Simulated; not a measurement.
YN, first-principles data

YN:
```yaml
crystal:
  lattice:
    - [0.00000, 2.44795, 2.44795]
    - [2.44795, 0.00000, 2.44795]
    - [2.44795, 2.44795, 0.00000]
  atoms:
    - { symbol: Y, position: [0.00000, 0.00000, 0.00000] }
    - { symbol: N, position: [0.50000, 0.50000, 0.50000] }
```

Space group Fm-3m (No. 225), rock salt; conventional cell a = b = c = 4.896 Å, α = β = γ = 90.00°.

Method: r²SCAN in a plane-wave PAW code. Geometry: relaxed at this level of theory. Other levels are named where they apply.

### Cell and energy

- Volume per atom = 14.67 Å³
- Density = 5.82 g/cm³
- Formation energy from the elements (no fitted shifts) = -1.97 eV/atom

### Electronic structure

- Band gap: 0.58 eV (indirect)
- Valence-band maximum: at Γ
- Conduction-band minimum: at X (3 equivalent valleys)
- Smallest direct gap on the standard path: 0.98 eV
- Electron effective mass: 0.15, 0.15, 1.3 mₑ (principal values)
- Electron effective mass with spin–orbit coupling: 0.15, 0.15, 1.3 mₑ (principal values)
- Hole effective mass, band 1 of 3 at the edge: 1.1 along [100], 1.1 along [110], 0.49 along [111] (mₑ)
- Hole effective mass, band 2 of 3 at the edge: 1.1 along [100], 0.39 along [110], 0.49 along [111] (mₑ)
- Hole effective mass, band 3 of 3 at the edge: 0.17 along [100], 0.23 along [110], 0.27 along [111] (mₑ)
- Hole effective mass with spin–orbit coupling, band 1 of 2 at the edge: 1.1 along [100], 0.61 along [110], 0.49 along [111] (mₑ)
- Hole effective mass with spin–orbit coupling, band 2 of 2 at the edge: 0.24 along [100], 0.28 along [110], 0.31 along [111] (mₑ)
- HSE06 gap on the r²SCAN cell: 1.09 eV
- Gap with spin–orbit coupling: 0.56 eV

### Mechanics

* **Bulk modulus (Birch–Murnaghan fit)**: 1690 kbar
* **Pressure derivative B′**: 4.2
* **Elastic constants (relaxed ions, GPa)**: C11 = 336, C12 = 86.6, C44 = 132
* **Mechanical stability**: stable (all eigenvalues of C positive)
* **Hill bulk and shear moduli**: 170 and 129 GPa
* **Young's modulus**: 308 GPa
* **Poisson's ratio**: 0.20
* **Debye temperature from the elastic constants**: 631 K

### Charges

Bader charges: Y +1.97, N -1.97 e

Measured values beside these (the calculation is for a static lattice, so differences also hold thermal and zero-point effects unless the basis says static lattice):

```tsv
quantity	measured	r²SCAN	basis and source
a (Å)	4.877	4.896	temperature not stated; as given in G. Soto, M.G. Moreno-Armenta, A. Reyes-Serrato, Computational Materials Science (2007), arXiv:cond-mat/0703568
ΔH_f (eV/atom)	-1.55	-1.97	room temperature; 298 K; as given in Rico Friedrich, Stefano Curtarolo, The Journal of Chemical Physics (2024), arXiv:2310.18187
```

The cell was relaxed with r²SCAN under the symmetry of its start. The run is not spin-polarised. The references are the lowest solids computed at this level, not always the standard phases (solids in place of the gases). Scalar-relativistic: spin–orbit coupling is off unless named, which matters more the heavier the elements.

Potentials: the earlier of the program's two PAW sets. The files were generated under PBE; for other functionals the program regenerates the frozen cores, and for LDA and PBEsol the local potential too.
